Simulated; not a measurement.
InSb:
Space group F-43m (No. 216); a = b = c = 6.4499 Å, α = β = γ = 90.00°

| atom | site | symmetry | x | y | z |
|---|---|---|---|---|---|
| In | 4a | -43m | 0.0000 | 0.0000 | 0.0000 |
| Sb | 4c | -43m | 0.2500 | 0.2500 | 0.2500 |
(The calculation used a cell of 2 atoms; values per cell refer to that cell.)

Relaxed with LDA.

Which orbitals make up the states near the Fermi level at the LDA level (PAW)?

Within 0.5 eV of the Fermi level: Sb 5p 77 %, In 5p 19 %. Projections are on Löwdin-orthogonalised atomic valence shells; empty p or d shells of many metals are not among them.

Tabulate the density of states.

States/eV per cell of 2 atoms, in 0.25 eV bins, energy from the Fermi level.

| E (eV) | total | Sb 5p | In 5p | In 5s |
|---|---|---|---|---|
| -7.85 | 0.00 | 0.00 | 0.00 | 0.00 |
| -7.60 | 0.00 | 0.00 | 0.00 | 0.00 |
| -7.35 | 0.00 | 0.00 | 0.00 | 0.00 |
| -7.10 | 0.00 | 0.00 | 0.00 | 0.00 |
| -6.85 | 0.00 | 0.00 | 0.00 | 0.00 |
| -6.60 | 0.00 | 0.00 | 0.00 | 0.00 |
| -6.35 | 0.00 | 0.00 | 0.00 | 0.00 |
| -6.10 | 0.15 | 0.06 | 0.00 | 0.09 |
| -5.85 | 1.79 | 0.71 | 0.05 | 0.96 |
| -5.60 | 1.97 | 0.79 | 0.18 | 0.88 |
| -5.35 | 0.93 | 0.37 | 0.08 | 0.39 |
| -5.10 | 0.66 | 0.26 | 0.06 | 0.26 |
| -4.85 | 0.50 | 0.20 | 0.04 | 0.19 |
| -4.60 | 0.40 | 0.16 | 0.04 | 0.15 |
| -4.35 | 0.32 | 0.13 | 0.03 | 0.11 |
| -4.10 | 0.26 | 0.10 | 0.02 | 0.09 |
| -3.85 | 0.21 | 0.09 | 0.02 | 0.07 |
| -3.60 | 0.18 | 0.07 | 0.01 | 0.06 |
| -3.35 | 0.26 | 0.12 | 0.06 | 0.05 |
| -3.10 | 1.55 | 0.85 | 0.59 | 0.06 |
| -2.85 | 1.40 | 0.78 | 0.51 | 0.06 |
| -2.60 | 1.43 | 0.81 | 0.51 | 0.06 |
| -2.35 | 1.83 | 1.08 | 0.65 | 0.06 |
| -2.10 | 1.89 | 1.15 | 0.65 | 0.05 |
| -1.85 | 1.79 | 1.12 | 0.59 | 0.04 |
| -1.60 | 1.68 | 1.08 | 0.53 | 0.03 |
| -1.35 | 1.60 | 1.07 | 0.48 | 0.03 |
| -1.10 | 1.42 | 0.99 | 0.40 | 0.02 |
| -0.85 | 0.84 | 0.60 | 0.22 | 0.01 |
| -0.60 | 0.53 | 0.39 | 0.12 | 0.01 |
| -0.35 | 0.31 | 0.24 | 0.06 | 0.00 |
| -0.10 | 0.09 | 0.07 | 0.01 | 0.00 |
| 0.15 | 0.00 | 0.00 | 0.00 | 0.00 |
| 0.40 | 0.01 | 0.00 | 0.00 | 0.00 |
| 0.65 | 0.13 | 0.03 | 0.03 | 0.04 |
| 0.90 | 0.31 | 0.08 | 0.07 | 0.09 |
| 1.15 | 0.57 | 0.17 | 0.15 | 0.15 |
| 1.40 | 1.15 | 0.34 | 0.34 | 0.27 |
| 1.65 | 1.97 | 0.62 | 0.58 | 0.43 |
| 1.90 | 2.09 | 0.68 | 0.60 | 0.45 |
| 2.15 | 1.22 | 0.40 | 0.34 | 0.25 |
| 2.40 | 1.13 | 0.32 | 0.39 | 0.18 |
| 2.65 | 0.98 | 0.25 | 0.41 | 0.13 |
| 2.90 | 0.99 | 0.24 | 0.48 | 0.11 |
| 3.15 | 0.98 | 0.22 | 0.54 | 0.07 |
| 3.40 | 1.92 | 0.45 | 1.07 | 0.09 |
| 3.65 | 2.00 | 0.50 | 1.08 | 0.08 |
| 3.90 | 1.37 | 0.36 | 0.73 | 0.06 |
| 4.15 | 1.50 | 0.41 | 0.74 | 0.06 |
| 4.40 | 2.06 | 0.53 | 0.94 | 0.07 |
| 4.65 | 1.81 | 0.45 | 0.80 | 0.05 |

The LDA relaxation kept the symmetry of its start; of distortions, only those at the zone centre were tested. The measured gap is 0.26 eV (E0, Γ; static lattice; as given in arXiv:2302.06325), which this level misses. Spin–orbit coupling is left out wherever it is not named.

Potentials: the earlier of the program's two PAW sets. The files were generated under PBE; for other functionals the program regenerates the frozen cores, and for LDA and PBEsol the local potential too.
